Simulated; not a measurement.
BeO (wurtzite): measured values beside static-lattice DFT from the program (plane waves, PAW), each functional on its own relaxed cell.

Basis and source of the measured values:
- gap: Γ/Γ; static lattice; as given in Anna Miglio, Véronique Brousseau-Couture, Emile Godbout et al., npj Computational Materials (2020), arXiv:2011.12765
- ε∞: temperature not stated; as given in Jiangang He, Cesare Franchini, Journal of Physics Condensed Matter (2017), arXiv:1706.08159
- K_Hill: temperature not stated; as given in Cormac Toher, Corey Oses, Jose J. Plata et al., Physical Review Materials (2017), arXiv:1611.05714
- C11, C12, C13, C33, C44: temperature not stated; as given in arXiv:1811.08464

```
quantity      measured  HSE06   PBE  PBEsol  r²SCAN
------------  --------  -----  ----  ------  ------
gap (eV)             ?   9.64  7.46    7.51    8.55
ε∞                   ?      –     –    3.13    2.95
K_Hill (GPa)         ?      –     –     218     225
C11 (GPa)            ?      –     –     437     462
C12 (GPa)            ?      –     –     125     126
C13 (GPa)            ?      –     –    89.7    87.5
C33 (GPa)            ?      –     –     475     501
C44 (GPa)            ?      –     –     138     149
```

Fill in the missing entries.


- gap (eV), measured: 11.29
- ε∞, measured: 2.95
- K_Hill (GPa), measured: 224
- C11 (GPa), measured: 461
- C12 (GPa), measured: 126
- C13 (GPa), measured: 88.5
- C33 (GPa), measured: 492
- C44 (GPa), measured: 148

Errors where the measurement is reduced to the static lattice: gap: HSE06 -14.6 %, PBE -34.0 %, PBEsol -33.5 %, r²SCAN -24.2 %.

Where the basis is not the static lattice, differences also hold thermal and zero-point effects, which the calculations leave out.

All cells were relaxed under the symmetry of their starts (and spin orders); stability against distortions was not tested throughout.

Potentials: the earlier of the program's two PAW sets. The files were generated under PBE; for other functionals the program regenerates the frozen cores, and for LDA and PBEsol the local potential too.

The program is a plane-wave DFT code.
